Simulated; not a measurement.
# BNH3 (quartet): trial inputs and their diagnosis at distance B1–H4 along a hydrogen transfer = 1.621 Å

2 inputs are run for BNH3 (quartet) as typed; the log has to tell whether the result can be used and what must change.

Computed with an electronic-structure code, Gaussian basis. Level: the settings change from run to run.

## 1. What is computed

The geometry derives from fragments relaxed apart (PBE0/def2-TZVP) and kept rigid, so it is no stationary point. A hydrogen atom is moved between rigid fragments.

5 atoms, charge 0, spin multiplicity 4.

Atoms are counted from 1 here; the program's logs count them from 0.

Bond lengths: B1–H2 1.193 Å, B1–H3 1.193 Å, H4–N5 1.211 Å. Angles: H2–B1–H3 120.0°.

## 2. Input 1

Contents of in.yaml:

```yaml
crystal:
  periodic: [false, false, false]
  atoms:
    - {symbol: B, position_ang: [-1.440220, 0.000000, 0.000000]}
    - {symbol: H, position_ang: [-2.036953, 1.033571, 0.000000]}
    - {symbol: H, position_ang: [-2.036953, -1.033571, 0.000000]}
    - {symbol: H, position_ang: [0.180780, 0.000000, 0.000000]}
    - {symbol: N, position_ang: [1.391780, 0.000000, 0.000000]}
basis:
  gaussian: {orbitals: def2-TZVP}
magnetization: {spin_polarized: false, initial_magnetization: 3}
correlation: {active_space: {ras: {orbitals: [4, 3, 71], electrons: 11, max_holes: 2, max_particles: 2}, fixed_orbitals: true}}
accuracy: high
output: {forces: true}
```

The run is started by

```console
> dft run in.yaml --threads 1 --pin off --events-out ev --progress --plain --max-ram 2393MiB
```

Log:

```text
Functional definition: HF
  name "HF"
  cite "Fock, Z. Phys. 61, 126 (1930) doi:10.1007/BF01340294"
  parent pbe
  exchange = exact_x
  correlation = 0
1276 factors; integrals over basis functions are off by at most 3.8e-9 eV
mean field evaluation 1: about -2195.0523 eV, gradient 1.2e1 eV
mean field evaluation 2: about -2195.0534 eV, gradient 1.2e1 eV
mean field evaluation 4: about -2196.1424 eV, gradient 2.3e0 eV
mean field evaluation 8: about -2196.1910 eV, gradient 1.5e-1 eV
mean field evaluation 16: about -2182.5010 eV, gradient 3.2e1 eV
mean field evaluation 32: about -2194.2511 eV, gradient 3.2e-2 eV
mean field evaluation 64: about -2196.1532 eV, gradient 1.3e0 eV
mean field -2196.19136306 eV, -80.7085439606 hartree, gradient 3.5e-8 eV, S^2 3.750000; 6 other end points of the search recorded, 0 dependent functions left out
reference -2196.19136306 eV, -80.7085439606 hartree; 9, 6 occupied and 71, 74 virtual orbitals, 1276 factors
Error: with the densities for the forces the run needs 3.12 GiB of the host's memory, and 2.33 GiB are given
refused for memory
```

Wall time 2.4 s (1 thread of Arm Neoverse V1, shared host).

**Diagnosis.** The program refused it for memory. The method needs more than --max-ram allows. Cure: a smaller space or basis, or more memory.

## 3. Input 2

Contents of in.yaml:

```yaml
crystal:
  periodic: [false, false, false]
  atoms:
    - {symbol: B, position_ang: [-1.736953, 1.033571, 0.050000]}
    - {symbol: H, position_ang: [-2.036953, 1.033571, 0.000000]}
    - {symbol: H, position_ang: [-2.036953, -1.033571, 0.000000]}
    - {symbol: H, position_ang: [0.180780, 0.000000, 0.000000]}
    - {symbol: N, position_ang: [1.391780, 0.000000, 0.000000]}
basis:
  gaussian: {orbitals: 6-31G}
magnetization: {spin_polarized: false, initial_magnetization: 3}
correlation: {method: bccd_t, electrons: valence}
scf: {lower_state_search: full}
output: {forces: true}
```

Same command.

Log, cut to the lines that bear on the results:

```text
Functional definition: HF
  name "HF"
  cite "Fock, Z. Phys. 61, 126 (1930) doi:10.1007/BF01340294"
  parent pbe
[...]
354 factors; integrals over basis functions are off by at most 2.8e-4 eV
[...]
mean field -2105.58551978 eV, -77.3788406347 hartree, gradient 4.2e-6 eV, S^2 3.750000; 16 other end points of the search recorded, 0 dependent functions left out
[...]
determinant -2105.58551978 eV, -77.3788406347 hartree, with singles and doubles -2109.37341067 eV, -77.5180430576 hartree
determinant -2105.54887675 eV, -77.3774940283 hartree, with singles and doubles -2110.15966698 eV, -77.5469374439 hartree
determinant -2105.16783076 eV, -77.3634908463 hartree, with singles and doubles -2110.02810355 eV, -77.5421025771 hartree
determinant -2103.36238297 eV, -77.2971418639 hartree, with singles and doubles -2106.93952916 eV, -77.4285995616 hartree
[...]
reference -2105.54887675 eV, -77.3774940283 hartree; 7, 4 occupied and 15, 18 virtual orbitals, 354 factors
second order -3.10333810 eV of doubles, -0.07871774 eV of singles
cycle   1  -4.63673528 eV  change   -1.6e-2 eV  update   2.1e-2
[...]
cycle  24  -4.61802832 eV  change    5.1e-7 eV  update   8.7e-7
perturbative correction -0.08628284 eV, -0.0031708357 hartree
[...]
Total energy: -2110.25318791 eV, -77.5503742746 hartree
Atom 0 at    -1.736953     1.033571     0.050000 Å, force   512.014300    -5.558300    85.450543 eV/Å
Atom 1 at    -2.036953     1.033571     0.000000 Å, force  -513.044882     3.681483   -85.581131 eV/Å
Atom 2 at    -2.036953    -1.033571     0.000000 Å, force     0.711712     1.912029     0.138300 eV/Å
Atom 3 at     0.180780     0.000000     0.000000 Å, force     2.942707     0.010377     0.006609 eV/Å
Atom 4 at     1.391780     0.000000     0.000000 Å, force    -2.623836    -0.045588    -0.014322 eV/Å
Dipole moment:    -0.372137     0.160688     0.008003 e Å
```

It took 3.5 s on 1 thread of Arm Neoverse V1, shared host.

**Diagnosis.** The run converged, which proves nothing about the input. One atom lies on top of another. The shortest distance is 0.30 Å, against 1.19 Å in the geometry of step 1. Its energy belongs to another geometry. Cure: restore its position.

## 4. Summary

```
input                  level          ended                                        cause   time
    1         CISD/def2-TZVP  out of memory  the method needs more than --max-ram allows  2.4 s
    2  BCCD(T) on ROHF/6-31G      converged              one atom lies on top of another  3.5 s
```

1 out of memory, 1 converged. The input that converges on a wrong geometry or spin is the dangerous one: no error points at it, so geometry and ⟨S²⟩ have to be checked.
